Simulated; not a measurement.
## Bulk modulus B0 of some elemental metals

Method: rVV10 (PAW). References are measured values corrected to a static lattice or taken at low temperature (these still hold zero-point motion).

Values in GPa.

```tsv
solid	reference	rVV10	error (%)
fcc Cu	144	139	-3.5
body-centred tetragonal In	44.7†	33.6	-25
bcc Ba	9.34 (9.34–10.6)	10.1	+8.1
fcc Ag	110 (104–111)	94.3	-14.3
fcc Rh	271 (271–289)	242	-10.7
bcc Cs	2.11 (2.11–2.35)	2.46	+16.6
bcc W	312 (300–328)	298	-4.5
bcc Mo	265 (265–278)	253	-4.5
```

Over these 8 solids the mean error is -4.7 %, the mean absolute error 10.9 % (median 9.4 %), and the worst case body-centred tetragonal In at -25 % (its reference is marked and can be at fault), while the 7 unmarked rows have a mean absolute error of 8.9 %; the value is below the reference in 6 of 8 cases.

All these references are brought to a static lattice.

Spin–orbit coupling is left out, also for the solids with elements from indium on (body-centred tetragonal In, bcc Ba, bcc Cs, bcc W); its size isn't shown.

† marks references with one source in our tables, § those from which another value on file, of any temperature, differs by over 15 %.

Brackets give the range of our sources, which can hold other temperatures.

Differences are worked out from the printed values.

Each level is taken at its own relaxed cell. The program's density-functional and Hartree–Fock values are scalar-relativistic unless marked +SOC, with PAW data made under PBE.

The program's runs of these crystals have no spin polarisation.

Not in this set, of the elemental metals with a reference value in our tables and a result at some level: 27 for no value at rVV10 (not run, a failed fit, an unstable or unbound cell, or a value held back for tests); 6 for sources at odds; 3 for a reference at room or unstated temperature. These can be a level's worst cases. Values held back for tests aren't counted. Layered and molecular crystals are counted apart. The metals Ce to Yb are counted apart.

References as tabulated in Levämäki et al. (2014), arXiv:1402.3671; doi:10.1021/acs.jctc.3c00612; Mejia-Rodriguez and Trickey (2018), arXiv:1807.09216; Lejaeghere et al. (2013), arXiv:1204.2733.
